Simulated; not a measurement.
fcc Cu was calculated with PBEsol-D3(BJ) (PAW).

Numerical settings: plane-wave cutoff 520 eV, 26×26×26 k mesh, Fermi–Dirac smearing 0.05 eV, no spin polarisation, scalar-relativistic PAW data made under PBE.

Results at a series of volumes:

```
V (Å³/atom)  E − E_lowest (meV/atom)  P (GPa)
-----------  -----------------------  -------
10.145                         27.63    14.24
10.361                         12.03     9.02
10.577                          3.07     4.38
10.793                          0.00     0.26
11.009                          2.16    -3.39
11.225                          8.96    -6.64
11.440                         19.88    -9.51
```

Task: Estimate the bulk modulus from the pressures at 10.577 and 11.009 Å³/atom, and compare it with a fit to all energies.

Result: B = −V dP/dV. Between V = 10.577 and 11.009 Å³/atom, dP/dV = (-3.39 − (4.38))/(11.009 − 10.577) = -18.0 GPa per Å³/atom; at the midpoint 10.793 Å³/atom this gives B ≈ 194 GPa. The third-order Birch–Murnaghan fit gives V0 = 10.807 Å³/atom, B0 = 193 GPa, B′ = 5.0, which lies within 1 % of that estimate.

Measured, for comparison: bulk modulus 144 GPa (0 K value with the zero-point phonon effect removed, sources range from 140 to 145; as tabulated in Mejia-Rodriguez and Trickey (2018), arXiv:1807.09216); equilibrium volume per atom 11.62 Å³/atom (low-temperature or extrapolated to 0 K; zero-point anharmonic expansion removed; as tabulated in Csonka et al. (2009), arXiv:0903.4037). Computed less measured: bulk modulus +34 % (+33 % to +38 % over the range), equilibrium volume per atom -7.0 %.

Computing time: roughly 60 core-seconds.

The program is a first-principles code.
